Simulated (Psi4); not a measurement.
# MP2/cc-pVTZ (density fitting, density fitting for correlation, sweep point 6) run of H2O (water)

Aim: the vertical electron affinity of H2O (water) at MP2/cc-pVTZ (density fitting, density fitting for correlation, sweep point 6), from 2 runs. The job is set up through a Python script.

The calculation is run with Psi4 1.11.

4 further runs of the same task are left out: 4 set aside as unsound or not needed.

**Experimental background.**

The water molecule has been measured as vapour, isolated in solid neon, and enclosed singly in $\mathrm{C_{60}}$, where the cage alters its properties.

Infrared absorption of solid $\mathrm{H_2O@C_{60}}$ at 5 K puts the bending fundamental $\nu_2$ at $1569.2\ \mathrm{cm^{-1}}$ for ortho and $1571.0\ \mathrm{cm^{-1}}$ for para water, and the symmetric stretch $\nu_1$ at $3573.2$ and $3573.7\ \mathrm{cm^{-1}}$ respectively [2]. The antisymmetric stretch $\nu_3$, an average of two rovibrational lines, is $3659.6\ \mathrm{cm^{-1}}$ [2]. Combination bands lie at $5205.2$ ($\nu_2+\nu_3$), $6716.6$ ($2\nu_2+\nu_3$, 10 K) and $7065.8\ \mathrm{cm^{-1}}$ ($\nu_1+\nu_3$) [2]. The overtones $2\nu_2$, $3105.5\ \mathrm{cm^{-1}}$ at 10 K, and $2\nu_1$, $7027.0\ \mathrm{cm^{-1}}$, are estimates from para lines less their rotational energy [2]. Relative to free water, the cage lowers the bend and its overtone by 1.6% and the other frequencies by about 2.4% [2]. In solid neon at 6.5 K, a water band in the bending region appears at $1595.9\ \mathrm{cm^{-1}}$ [3]. Anharmonicity places the fundamentals of free water below its harmonic wavenumbers, by roughly $180\ \mathrm{cm^{-1}}$ for the stretches and $50\ \mathrm{cm^{-1}}$ for the bend, and the cage shift is additional.

The caged molecule also absorbs at $110\ \mathrm{cm^{-1}}$ through quantised motion of its centre of mass [2]. Fitted ground-state rotational constants, which absorb translation–rotation coupling, are $A=24.15\pm0.17$, $B=15.3\pm0.8$ and $C=8.48\pm0.07\ \mathrm{cm^{-1}}$ [2]. The dipole moment is $0.50\pm0.05$ D from infrared intensities, against $0.51\pm0.05$ D from earlier dielectric measurements [2]. Both are about a quarter of the free-molecule value, a reduction ascribed to the opposing dipole induced in the cage [2].

For $\mathrm{H_2{}^{17}O}$ vapour at 0.1–0.3 Pa, Lamb-dip spectroscopy gives $216698971.73\pm0.02$ MHz for the $1_{11}\leftarrow0_{00}$ line of the $(200)\leftarrow(000)$ overtone, with hyperfine structure removed [4]. This is a single rovibrational line, not the band origin. The $^{17}\mathrm{O}$ quadrupole coupling constants in the excited (200) state are $\chi_{aa}=-8.86\pm0.09$ and $\chi_{bb}=-1.86\pm0.14$ MHz, with $3\sigma$ uncertainties [4].

Electron impact gives an appearance energy of $12.6\pm0.5$ eV for $\mathrm{H_2O^+}$, measured on residual water from a copper carboxylate sample [5]. Emission from excited $\mathrm{H_2O^+}$ in high bending levels begins at $15.8\pm0.3$ eV, compared with an earlier $15.0\pm0.5$ eV [1]; these are not lowest ionisation energies.

Dissociation to $\mathrm{OH}(A\,^2\Sigma^+)$ has an emission threshold of $9.4\pm0.3$ eV, just above the thermochemical minimum, while an earlier measurement gave $9.0\pm0.3$ eV [1]. The two agree within their uncertainties. Balmer-$\alpha$ emission from the hydrogen fragment starts at $17.74\pm0.3$ eV, and emission from $\mathrm{OH^+}(A\,^3\Pi)$ at about $23.0\pm0.3$ eV [1]. The latter exceeds its thermochemical minimum by more than 1 eV, so it is better read as an onset of detectable emission than as a reaction energy.

Sources

[1] "Diagnostics of collisions between electrons and water molecules in near-ultraviolet and visible wavelengths" (2019, arXiv:1909.08878)
[2] "Infrared spectroscopy of endohedral water in C$_{60}$" (2021, arXiv:2102.06389)
[3] "Separate silicate and carbonaceous solids formed from mixed atomic and molecular species diffusing in neon ice" (2020, arXiv:2002.10728)
[4] "Hyperfine-Resolved Near-Infrared Spectra of H217O" (2021, doi:10.1021/acs.jpca.1c05681)
[5] "Electron interaction with copper(II) carboxylate compounds" (2018, doi:10.3762/bjnano.9.38)

The runs below aren't set against these values.

### Step 1. The molecule

H2O: 3 atoms, total charge 0, spin state singlet. As SMILES, `O`. The coordinates come from a PBE0-D4/def2-TZVP relaxation.

Bond lengths: O1–H2 0.960 Å, O1–H3 0.960 Å. Angles: H2–O1–H3 105.1°.

### Step 2. A single-point energy at MP2/cc-pVTZ (density fitting, density fitting for correlation, sweep point 6)

File run.py:

```python
import psi4

psi4.set_memory('1600 MB')
psi4.set_num_threads(1)
psi4.core.set_output_file('psi4.out', False)

mol = psi4.geometry("""
0 1
O     -0.302700     0.200200    -0.140600
H      0.466500     0.548400     0.315300
H     -0.163800    -0.748600    -0.174700
symmetry c1
""")

options = {'basis': 'cc-pVTZ', 'puream': True, 'scf_type': 'df', 'num_frozen_docc': 1, 'd_convergence': 1e-08, 'e_convergence': 1e-08}
psi4.set_options(options)

E = psi4.energy("mp2")
print(f'mp2 energy: {E:.10f} Eh')
for k, v in sorted(psi4.core.scalar_variables().items()):
    print(f'{k:45s} {v:18.10f}')
```

Started as:

```console
$ python run.py
```

psi4.out:

```text
[...]
  Running in c1 symmetry.
[...]
  Nuclear repulsion =    9.171300754468179
[...]
  Multiplicity = 1
[...]
  Nalpha       = 5
  Nbeta        = 5
[...]
    Number of basis functions: 58
[...]
   @DF-RHF iter   1:   -75.97863915740500   -4.80568e-01   7.78267e-03 ADIIS/DIIS
[...]
   @DF-RHF iter  10:   -76.05700950424261   -2.74269e-12   3.26191e-09 DIIS
[...]
    Orbital Energies [Eh]
    ---------------------
    Doubly Occupied:
       1A    -20.554878     2A     -1.344067     3A     -0.709545
       4A     -0.576212     5A     -0.504104
[...]
  @DF-RHF Final Energy:   -76.05700950424261
   => Energetics <=
    Nuclear Repulsion Energy =              9.1713007544681791
    One-Electron Energy =                -123.0790065258395884
    Two-Electron Energy =                  37.8506962671287894
    Total Energy =                        -76.0570095042426146
[...]
 Multipole Moments:
 ------------------------------------------------------------------------------------
     Multipole            Electronic (a.u.)      Nuclear  (a.u.)        Total (a.u.)
 ------------------------------------------------------------------------------------
 L = 1.  Multiply by 2.5417464519 to convert [e a0] to [Debye]
 Dipole X            :         -0.1521124            0.8318109            0.6796986
 Dipole Y            :          0.0918672           -0.5024246           -0.4105574
 Dipole Z            :         -0.0000000            0.0000000           -0.0000000
 Magnitude           :                                                    0.7940702
[...]
```

On the terminal:

```text
mp2 energy: -76.3185348832 Eh
CURRENT CORRELATION ENERGY                         -0.2615253789
CURRENT ENERGY                                    -76.3185348832
CURRENT REFERENCE ENERGY                          -76.0570095042
CUSTOM SCS-MP2 CORRELATION ENERGY                  -0.2587596615
CUSTOM SCS-MP2 TOTAL ENERGY                       -76.3157691658
DD SOLVATION ENERGY                                 0.0000000000
HF KINETIC ENERGY                                  75.9956831501
HF POTENTIAL ENERGY                              -152.0526926544
HF TOTAL ENERGY                                   -76.0570095042
HF VIRIAL RATIO                                     2.0008069715
MP2 CORRELATION ENERGY                             -0.2615253789
MP2 DOUBLES ENERGY                                 -0.2615253789
MP2 OPPOSITE-SPIN CORRELATION ENERGY               -0.1979821560
MP2 SAME-SPIN CORRELATION ENERGY                   -0.0635432229
MP2 SINGLES ENERGY                                 -0.0000000000
MP2 TOTAL ENERGY                                  -76.3185348832
NUCLEAR REPULSION ENERGY                            9.1713007545
ONE-ELECTRON ENERGY                              -123.0790065258
PCM POLARIZATION ENERGY                             0.0000000000
PE ENERGY                                           0.0000000000
SCF ITERATION ENERGY                              -76.0570095042
SCF ITERATIONS                                     10.0000000000
SCF TOTAL ENERGY                                  -76.0570095042
SCS-MP2 CORRELATION ENERGY                         -0.2587596615
SCS-MP2 TOTAL ENERGY                              -76.3157691658
TWO-ELECTRON ENERGY                                37.8506962671
```

Run time: 1.8 s. Hardware: 1 thread of Intel Xeon Platinum 8488C (Sapphire Rapids), shared host; peak memory 0.2 GiB.

### Step 3. The doublet anion, same level

File job.py:

```python
import psi4

psi4.set_memory('1600 MB')
psi4.set_num_threads(1)
psi4.core.set_output_file('h2o.out', False)

geom = psi4.geometry("""
-1 2
O     -0.302700     0.200200    -0.140600
H      0.466500     0.548400     0.315300
H     -0.163800    -0.748600    -0.174700
symmetry c1
""")

options = {'basis': 'cc-pVTZ', 'reference': 'uhf', 'puream': True, 'scf_type': 'df', 'num_frozen_docc': 1, 'd_convergence': 1e-08, 'e_convergence': 1e-08, 'maxiter': 150}
psi4.set_options(options)

e_tot, wfn = psi4.energy("mp2", return_wfn=True)
print(f'mp2 energy: {e_tot:.10f} Eh')
```

Started as:

```console
$ python job.py
```

h2o.out:

```text
[...]
  Running in c1 symmetry.
[...]
  Nuclear repulsion =    9.171300754468179
[...]
  Multiplicity = 2
[...]
  Nalpha       = 6
  Nbeta        = 5
[...]
    Number of basis functions: 58
[...]
   @DF-UHF iter   1:   -75.80124062417066   -3.03170e-01   9.33398e-03 ADIIS/DIIS
[...]
   @DF-UHF iter  12:   -75.92019772430477   -3.01270e-12   4.71744e-09 DIIS
[...]
   @S^2 Observed:                7.530138117E-01
[...]
    Orbital Energies [Eh]
    ---------------------
    Alpha Occupied:
       1A    -20.261145     2A     -1.072272     3A     -0.417527
       4A     -0.304022     5A     -0.222076     6A      0.130838
    Alpha Virtual:
       7A      0.388282     8A      0.801541     9A      0.852874
      10A      0.894324    11A      1.032925    12A      1.046570
      13A      1.066319    14A      1.130793    15A      1.223765
      16A      1.384077    17A      1.464849    18A      1.804433
      19A      1.831912    20A      2.309052    21A      2.326000
      22A      2.344239    23A      2.448651    24A      2.504169
      25A      2.882207    26A      3.246820    27A      3.655795
[...]
  @DF-UHF Final Energy:   -75.92019772430477
   => Energetics <=
    Nuclear Repulsion Energy =              9.1713007544681791
    One-Electron Energy =                -125.8218200902973933
    Two-Electron Energy =                  40.7303216115244453
    Total Energy =                        -75.9201977243047708
  UHF NO Occupations:
  HONO-2 :    4  A 1.9996840
  HONO-1 :    5  A 1.9988829
[...]
 Multipole Moments:
 ------------------------------------------------------------------------------------
     Multipole            Electronic (a.u.)      Nuclear  (a.u.)        Total (a.u.)
 ------------------------------------------------------------------------------------
 L = 1.  Multiply by 2.5417464519 to convert [e a0] to [Debye]
 Dipole X            :         -1.1592463            0.8318109           -0.3274353
 Dipole Y            :          0.6999082           -0.5024246            0.1974835
 Dipole Z            :         -0.0000000            0.0000000           -0.0000000
 Magnitude           :                                                    0.3823789
[...]
```

Standard output:

```text
mp2 energy: -76.1973386964 Eh
```

Wall time 2.1 s (1 thread of Intel Xeon Platinum 8488C (Sapphire Rapids), shared host); peak memory 0.2 GiB.

### Step 4. Summary of results

Level: MP2/cc-pVTZ (density fitting, density fitting for correlation, sweep point 6), 1 core orbital frozen.

| quantity | value |
| --- | --- |
| singlet H2O: total energy | -76.31853 Eh |
| singlet H2O: HOMO energy (Hartree–Fock orbitals) | -13.72 eV |
| singlet H2O: LUMO energy (Hartree–Fock orbitals) | 3.87 eV |
| singlet H2O: HOMO–LUMO gap (Hartree–Fock orbitals) | 17.59 eV |
| singlet H2O: correlation energy (1 core orbital frozen) | -261.5 mEh |
| doublet anion: total energy | -76.19734 Eh |
| doublet anion: HOMO energy (Hartree–Fock orbitals) (highest over α and β) | 3.56 eV |
| doublet anion: LUMO energy (Hartree–Fock orbitals) (lowest over α and β) | 10.57 eV |
| doublet anion: correlation energy (1 core orbital frozen) | -277.1 mEh |
| doublet anion: ⟨S²⟩ of the reference determinant | 0.753 |
| vertical electron affinity (to the doublet anion) | -3.298 eV |

The anion lies 3.30 eV (318 kJ/mol) above the neutral: the electron isn't bound at this level, and such a value depends on the basis. Without diffuse functions anions come out too high. The HOMO (doublet anion) lies at positive energy, 3.56 eV: the electron is unbound at this level or held by a compact basis; values depend on the basis.
